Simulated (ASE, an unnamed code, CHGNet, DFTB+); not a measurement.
## fcc Ag, cohesive energy

Reference value: 2.97 ± 0.008 eV/atom (measured, from 0 K enthalpies of formation; zero-point vibration energy (9/8 kB θD) added; as tabulated in Csonka et al. (2009), arXiv:0903.4037).

```tsv
level (code)	value (eV/atom)	cell (Å³/atom)
EMT (ASE)	2.96	16.77
GFN1-xTB as cut by DFTB+	3.42	18.55
CHGNet 0.3.0	2.28	17.99
LDA (unnamed code)	___	16.01
PBE (unnamed code)	2.53	17.83
PBE-D3(BJ) (unnamed code)	___	16.89
Hartree–Fock (unnamed code)	0.78	22.26
```

Q: Fill in the missing entries.

A: 
- LDA (unnamed code), value (eV/atom): 3.64
- PBE-D3(BJ) (unnamed code), value (eV/atom): 3.11

Errors against the reference: EMT -0.01 eV/atom, GFN1-xTB as cut by DFTB+ +0.45 eV/atom, CHGNet 0.3.0 -0.69 eV/atom, LDA +0.67 eV/atom, PBE -0.44 eV/atom, PBE-D3(BJ) +0.14 eV/atom, Hartree–Fock -2.19 eV/atom.

Leaving aside EMT (doubt noted below), GFN1-xTB as cut by DFTB+ (doubt noted below), CHGNet 0.3.0 (doubt noted below): Of the ranked levels PBE-D3(BJ) (+0.14 eV/atom) comes nearest. Farthest off among them: Hartree–Fock (-2.19 eV/atom). None of the ranked levels lands within 0.1 eV/atom.

Free atoms are spin-polarised, in the lowest state found; at levels without +SOC their spin–orbit coupling is left out.  EMT: its energies are counted from the bulk crystal, and the cohesive energy is one of its fitted parameters, so the agreement is built in. GFN1-xTB as cut by DFTB+: the free atoms are run in the same model without spin. GFN1-xTB as cut by DFTB+: the method was fitted mainly to molecules. GFN1-xTB as cut by DFTB+: codes differ in how they cut the long-range tail of xTB's charge interaction in a crystal, so the value belongs to this code. CHGNet 0.3.0: free atoms can lie outside what these potentials were trained on. Hartree–Fock: it leaves out electron correlation, which gives much of silver's binding, so the crystal is bound too weakly and its cell comes out far too large. Each level is taken at its own relaxed cell. Cutoffs and k meshes differ between the levels. The unnamed code's density-functional and Hartree–Fock values are scalar-relativistic unless marked +SOC, with PAW data made under PBE.

Empirical potentials (EMT) are fitted to chosen data: where that held the value shown, agreement is built in, and what lay outside the fit can be far off. Machine-learned potentials (CHGNet 0.3.0) are trained on DFT data: a solid inside that data is no test of them.

Differences are worked out from the printed values.
